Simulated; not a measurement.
# CH₂B+ (quintet): one geometry, many settings

What do other methods and options give for CH₂B+ (quintet) at this geometry, and how long do they take?

Method: the settings change from run to run; program: unnamed code, Gaussian basis.

18 further runs of the same task are left out: 6 that didn't finish, 12 set aside as unsound or not needed. Runs told in other sessions of the task aren't counted.

## 1. What is computed

The geometry is a PBE0/def2-TZVP stationary point (not a proven minimum) of the parent state, kept for this charge and spin.

4 atoms, charge 1, spin multiplicity 5.

Atoms are counted from 1 here; the program's logs count them from 0.

Bond lengths: B1–C2 1.505 Å, C2–H3 1.092 Å, C2–H4 1.092 Å. Angles: B1–C2–H3 123.3°, B1–C2–H4 123.3°, H3–C2–H4 113.4°.

As a file:

| atom | x (Å) | y (Å) | z (Å) |
| --- | --- | --- | --- |
| B1 | 0.0000 | 0.0000 | 0.8988 |
| C2 | 0.0000 | 0.0000 | -0.6066 |
| H3 | 0.0000 | -0.9127 | -1.2064 |
| H4 | 0.0000 | 0.9127 | -1.2064 |

## 2. NEVPT2(6,5)/def2-SVP

The input, in.yaml:

```yaml
crystal:
  periodic: [false, false, false]
  atoms:
    - {symbol: B, position_ang: [0.000000, 0.000000, 0.898833]}
    - {symbol: C, position_ang: [0.000000, 0.000000, -0.606573]}
    - {symbol: H, position_ang: [0.000000, -0.912704, -1.206376]}
    - {symbol: H, position_ang: [0.000000, 0.912704, -1.206376]}
basis:
  gaussian: {orbitals: def2-SVP}
total_charge: 1
magnetization: {spin_polarized: false, initial_magnetization: 4}
correlation: {method: sc_nevpt2, electrons: all, active_space: {window: {electrons: 6, orbitals: 5}, states: [{multiplicity: 5, weights: [0.5, 0.5]}], root: 0}}
output: {forces: true}
```

On the command line:

```console
dft run in.yaml --threads 1 --pin off --events-out ev --progress --plain --max-ram 2393MiB
```

The log of the run:

```text
Functional definition: HF
  name "HF"
  cite "Fock, Z. Phys. 61, 126 (1930) doi:10.1007/BF01340294"
  parent pbe
  exchange = exact_x
  correlation = 0
700 factors; integrals over basis functions are off by at most 1.8e-7 eV
mean field evaluation 1: about -1712.2683 eV, gradient 1.4e1 eV
mean field evaluation 2: about -1712.2708 eV, gradient 1.4e1 eV
mean field evaluation 4: about -1713.7710 eV, gradient 9.5e-1 eV
mean field evaluation 8: about -1713.7797 eV, gradient 1.9e-4 eV
mean field evaluation 16: about -1714.2653 eV, gradient 2.9e-1 eV
mean field evaluation 32: about -1714.2096 eV, gradient 2.8e0 eV
mean field -1714.26649319 eV, -62.9981316532 hartree, gradient 1.2e-6 eV, S^2 6.000000; 10 other end points of the search recorded, 0 dependent functions left out
reference -1714.26649319 eV, -62.9981316532 hartree; 8, 4 occupied and 30, 34 virtual orbitals, 700 factors
state -1714.04791481 eV, -62.9900990457 hartree
state -1713.62995117 eV, -62.9747391653 hartree
state -1714.04791481 eV, -62.9900990457 hartree; corrected -1717.41410055 eV, -63.1138040900 hartree
state -1713.62995117 eV, -62.9747391653 hartree; corrected -1717.09248273 eV, -63.1019848532 hartree
the calculation of the forces begins
Total energy: -1717.41410055 eV, -63.1138040900 hartree
Atom 0 at     0.000000     0.000000     0.898833 Å, force    -0.000000    -0.000000     4.146508 eV/Å
Atom 1 at     0.000000     0.000000    -0.606573 Å, force    -0.000000     0.000000    -6.084100 eV/Å
Atom 2 at     0.000000    -0.912704    -1.206376 Å, force     0.000000    -2.143935     0.968796 eV/Å
Atom 3 at     0.000000     0.912704    -1.206376 Å, force    -0.000000     2.143935     0.968796 eV/Å
Dipole moment:     0.000000    -0.000000    -0.319846 e Å
```

It took 0.81 s on 1 thread of INTEL XEON PLATINUM 8581C at 2.10GHz, shared host.

From the report: 2 determinants; active occupations (of the averaged states) 1.50, 1.50, 1.00, 1.00, 1.00.

## 3. MRCISD+Q(relaxed)(6,6)/6-31G

The input, in.yaml:

```yaml
crystal:
  periodic: [false, false, false]
  atoms:
    - {symbol: B, position_ang: [0.000000, 0.000000, 0.898833]}
    - {symbol: C, position_ang: [0.000000, 0.000000, -0.606573]}
    - {symbol: H, position_ang: [0.000000, -0.912704, -1.206376]}
    - {symbol: H, position_ang: [0.000000, 0.912704, -1.206376]}
basis:
  gaussian: {orbitals: 6-31G}
total_charge: 1
magnetization: {spin_polarized: false, initial_magnetization: 4}
correlation: {method: fic_mrcisd_q_relaxed, electrons: outside_noble_gas, active_space: {window: {electrons: 6, orbitals: 6}, states: [{multiplicity: 5, weights: [1, 1, 0.5, 1]}, {multiplicity: 7, weights: [1]}]}}
scf: {lower_state_search: light}
```

Same command.

The log of the run:

```text
Functional definition: HF
  name "HF"
  cite "Fock, Z. Phys. 61, 126 (1930) doi:10.1007/BF01340294"
  parent pbe
  exchange = exact_x
  correlation = 0
509 factors; integrals over basis functions are off by at most 2.2e-7 eV
mean field evaluation 1: about -1713.2052 eV, gradient 1.2e1 eV
mean field evaluation 2: about -1713.2104 eV, gradient 1.2e1 eV
mean field evaluation 4: about -1714.5915 eV, gradient 8.0e-1 eV
mean field evaluation 8: about -1714.5961 eV, gradient 4.0e-4 eV
mean field evaluation 16: about -1714.9035 eV, gradient 2.4e-1 eV
mean field evaluation 32: about -1714.8660 eV, gradient 1.1e0 eV
mean field -1714.90489398 eV, -63.0215924494 hartree, gradient 1.6e-6 eV, S^2 6.000000; 10 other end points of the search recorded, 0 dependent functions left out
reference -1714.90489398 eV, -63.0215924494 hartree; 8, 4 occupied and 14, 18 virtual orbitals, 509 factors
state -1714.63997700 eV, -63.0118569301 hartree
state -1714.56841897 eV, -63.0092272210 hartree
state -1713.42331327 eV, -62.9671453625 hartree
state -1713.31646433 eV, -62.9632187366 hartree
contracted CI cycle   1: correlation 0.00000000 eV, 0.0000000000 hartree, residual 1.20e1 eV
contracted CI cycle   2: correlation -2.48310326 eV, -0.0912523617 hartree, residual 2.00e0 eV
contracted CI cycle   3: correlation -2.57833098 eV, -0.0947519158 hartree, residual 5.96e-1 eV
contracted CI cycle   4: correlation -2.58672073 eV, -0.0950602334 hartree, residual 2.43e-1 eV
contracted CI cycle   5: correlation -2.58840528 eV, -0.0951221397 hartree, residual 1.06e-1 eV
contracted CI cycle   6: correlation -2.58875872 eV, -0.0951351283 hartree, residual 4.39e-2 eV
contracted CI cycle   7: correlation -2.58880289 eV, -0.0951367516 hartree, residual 1.43e-2 eV
contracted CI cycle   8: correlation -2.58880689 eV, -0.0951368985 hartree, residual 3.80e-3 eV
contracted CI cycle   9: correlation -2.58880724 eV, -0.0951369113 hartree, residual 1.12e-3 eV
contracted CI cycle  10: correlation -2.58880726 eV, -0.0951369122 hartree, residual 3.26e-4 eV
state -1714.63997700 eV, -63.0118569301 hartree; corrected -1717.39073820 eV, -63.1129455394 hartree
contracted CI cycle   1: correlation 0.00000000 eV, 0.0000000000 hartree, residual 1.17e1 eV
contracted CI cycle   2: correlation -2.34704231 eV, -0.0862522141 hartree, residual 1.94e0 eV
contracted CI cycle   3: correlation -2.42696046 eV, -0.0891891517 hartree, residual 6.16e-1 eV
contracted CI cycle   4: correlation -2.43560594 eV, -0.0895068675 hartree, residual 2.16e-1 eV
contracted CI cycle   5: correlation -2.43685596 eV, -0.0895528046 hartree, residual 9.14e-2 eV
contracted CI cycle   6: correlation -2.43707494 eV, -0.0895608523 hartree, residual 3.94e-2 eV
contracted CI cycle   7: correlation -2.43711604 eV, -0.0895623624 hartree, residual 1.38e-2 eV
contracted CI cycle   8: correlation -2.43712016 eV, -0.0895625139 hartree, residual 3.82e-3 eV
contracted CI cycle   9: correlation -2.43712049 eV, -0.0895625262 hartree, residual 1.10e-3 eV
state -1714.56841897 eV, -63.0092272210 hartree; corrected -1717.13623359 eV, -63.1035926676 hartree
contracted CI cycle   1: correlation 0.00000000 eV, 0.0000000000 hartree, residual 1.17e1 eV
contracted CI cycle   2: correlation -2.40765854 eV, -0.0884798193 hartree, residual 1.81e0 eV
contracted CI cycle   3: correlation -2.49008944 eV, -0.0915090990 hartree, residual 5.28e-1 eV
contracted CI cycle   4: correlation -2.49726134 eV, -0.0917726616 hartree, residual 2.18e-1 eV
contracted CI cycle   5: correlation -2.49864854 eV, -0.0918236400 hartree, residual 9.39e-2 eV
contracted CI cycle   6: correlation -2.49889281 eV, -0.0918326170 hartree, residual 3.90e-2 eV
contracted CI cycle   7: correlation -2.49892521 eV, -0.0918338075 hartree, residual 1.30e-2 eV
contracted CI cycle   8: correlation -2.49892889 eV, -0.0918339427 hartree, residual 4.34e-3 eV
contracted CI cycle   9: correlation -2.49892929 eV, -0.0918339575 hartree, residual 1.50e-3 eV
contracted CI cycle  10: correlation -2.49892934 eV, -0.0918339595 hartree, residual 5.10e-4 eV
state -1713.42331327 eV, -62.9671453625 hartree; corrected -1716.07834980 eV, -63.0647161553 hartree
contracted CI cycle   1: correlation 0.00000000 eV, 0.0000000000 hartree, residual 1.14e1 eV
contracted CI cycle   2: correlation -2.23736945 eV, -0.0822218106 hartree, residual 1.78e0 eV
contracted CI cycle   3: correlation -2.30271630 eV, -0.0846232632 hartree, residual 4.43e-1 eV
contracted CI cycle   4: correlation -2.30677961 eV, -0.0847725870 hartree, residual 1.35e-1 eV
contracted CI cycle   5: correlation -2.30716219 eV, -0.0847866466 hartree, residual 3.55e-2 eV
contracted CI cycle   6: correlation -2.30718735 eV, -0.0847875711 hartree, residual 9.99e-3 eV
contracted CI cycle   7: correlation -2.30718938 eV, -0.0847876458 hartree, residual 2.94e-3 eV
contracted CI cycle   8: correlation -2.30718955 eV, -0.0847876523 hartree, residual 9.23e-4 eV
state -1713.31646433 eV, -62.9632187366 hartree; corrected -1715.73978118 eV, -63.0522739882 hartree
state -1704.35768802 eV, -62.6339897795 hartree
contracted CI cycle   1: correlation 0.00000000 eV, 0.0000000000 hartree, residual 1.06e1 eV
contracted CI cycle   2: correlation -2.26753872 eV, -0.0833305110 hartree, residual 2.18e0 eV
contracted CI cycle   3: correlation -2.39210396 eV, -0.0879081991 hartree, residual 6.20e-1 eV
contracted CI cycle   4: correlation -2.40415833 eV, -0.0883511890 hartree, residual 2.46e-1 eV
contracted CI cycle   5: correlation -2.40575849 eV, -0.0884099937 hartree, residual 8.26e-2 eV
contracted CI cycle   6: correlation -2.40596396 eV, -0.0884175448 hartree, residual 2.79e-2 eV
contracted CI cycle   7: correlation -2.40598546 eV, -0.0884183347 hartree, residual 1.09e-2 eV
contracted CI cycle   8: correlation -2.40598863 eV, -0.0884184512 hartree, residual 3.50e-3 eV
contracted CI cycle   9: correlation -2.40598904 eV, -0.0884184663 hartree, residual 1.29e-3 eV
contracted CI cycle  10: correlation -2.40598908 eV, -0.0884184679 hartree, residual 4.70e-4 eV
state -1704.35768802 eV, -62.6339897795 hartree; corrected -1706.95507285 eV, -62.7294419114 hartree
Total energy: -1714.50244460 eV, -63.0068027076 hartree
```

Run time: 1.5 s. Hardware: 1 thread of INTEL XEON PLATINUM 8581C at 2.10GHz, shared host.

From the report: 8 determinants; active occupations (of the averaged states) 1.44, 1.33, 1.00, 1.00, 0.67, 0.56.

## 4. HF (UHF)/6-31G*

The input, in.yaml:

```yaml
crystal:
  periodic: [false, false, false]
  atoms:
    - {symbol: B, position_ang: [0.000000, 0.000000, 0.898833]}
    - {symbol: C, position_ang: [0.000000, 0.000000, -0.606573]}
    - {symbol: H, position_ang: [0.000000, -0.912704, -1.206376]}
    - {symbol: H, position_ang: [0.000000, 0.912704, -1.206376]}
basis:
  gaussian: {orbitals: "6-31G*"}
total_charge: 1
magnetization: {spin_polarized: true, initial_magnetization: 4}
hamiltonian: {xc: hf}
accuracy: high
output: {forces: true, orbitals: {seedname: orbitals}}
```

Launched as before.

The log of the run:

```text
Functional definition: HF
  name "HF"
  cite "Fock, Z. Phys. 61, 126 (1930) doi:10.1007/BF01340294"
  parent pbe
  exchange = exact_x
  correlation = 0
710 factors; integrals over basis functions are off by at most 3.3e-9 eV
mean field evaluation 1: about -1713.6858 eV, gradient 1.3e1 eV
mean field evaluation 2: about -1713.6950 eV, gradient 1.3e1 eV
mean field evaluation 4: about -1715.1884 eV, gradient 1.7e0 eV
mean field evaluation 8: about -1715.2385 eV, gradient 4.8e-4 eV
mean field evaluation 16: about -1715.2385 eV, gradient 3.7e-5 eV
mean field evaluation 32: about -1715.6752 eV, gradient 1.1e-4 eV
mean field evaluation 64: about -1714.4000 eV, gradient 5.5e-1 eV
mean field evaluation 96: about -1715.2385 eV, gradient 1.4e-2 eV
mean field -1715.67518050 eV, -63.0498999568 hartree, gradient 1.6e-8 eV, S^2 6.005051; 3 other end points of the search recorded, 0 dependent functions left out
the calculation of the forces begins
reference -1715.67518050 eV, -63.0498999568 hartree; 8, 4 occupied and 26, 30 virtual orbitals, 710 factors
Total energy: -1715.67518050 eV, -63.0498999568 hartree
Atom 0 at     0.000000     0.000000     0.898833 Å, force    -0.000000     0.000000     4.931060 eV/Å
Atom 1 at     0.000000     0.000000    -0.606573 Å, force     0.000000    -0.000000    -7.988790 eV/Å
Atom 2 at     0.000000    -0.912704    -1.206376 Å, force    -0.000000    -1.399559     1.528865 eV/Å
Atom 3 at     0.000000     0.912704    -1.206376 Å, force     0.000000     1.399559     1.528865 eV/Å
Dipole moment:    -0.000000    -0.000000    -0.267449 e Å
```

It took 0.54 s on 1 thread of INTEL XEON PLATINUM 8581C at 2.10GHz, shared host.

From the report: ⟨S²⟩ of the determinant 6.005 (pure quintet: 6.00).

(Continued in part 2 of 2.)

Hardware for the timed runs behind this: one thread of Intel Xeon Platinum 8581C. The machines were shared, and the program was a development build.
